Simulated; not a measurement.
With PBE in a plane-wave PAW code, BiClO in the tetragonal phase (P4/nmm; Bi on 2c, Cl on 2c, O on 2b) relaxes to a = 3.909 Å, c = 8.169 Å. O has 4 nearest neighbours from 2.34 Å (tetrahedral). Against the elements it lies at -1.24 eV/atom, with no fitted shifts.

It is gapped at this level: 2.62 eV (indirect). The valence maximum lies on the Z–R line, 83 % of the way from Z and the conduction minimum at Z. The electron mass is 0.28, 0.28, 1.9 mₑ (principal values). The hole mass is 0.65, 1.0, 4.3 mₑ (principal values).

Measured, for comparison: gap (eV) 3.32 [optical gap; temperature not stated; as given in Zhao Ran, Xinjiang Wang, Yuwei Li et al., npj Computational Materials (2018), arXiv:1808.07618] against 2.62 (no spin–orbit coupling); ΔH_f (eV/atom) -1.27 [room temperature; 298 K; as given in CRC Handbook of Chemistry and Physics, Standard Thermodynamic Properties of Chemical Substances] against -1.24. The calculation is for a static lattice.

The workflow started from an entry of the Crystallography Open Database (COD, 293 K). Its standing as an ambient phase is unchecked. Symmetry was held in the PBE relaxation; its stability against distortions is not shown here. A crystal of weakly bound layers computed without a dispersion correction: the cell and the soft elastic constants depend strongly on that. The references are the lowest solids computed at this level, not always the standard phases (solids in place of the gases). Scalar-relativistic: spin–orbit coupling is off unless named, which matters more the heavier the elements.

Potentials: the later of the program's two PAW sets.
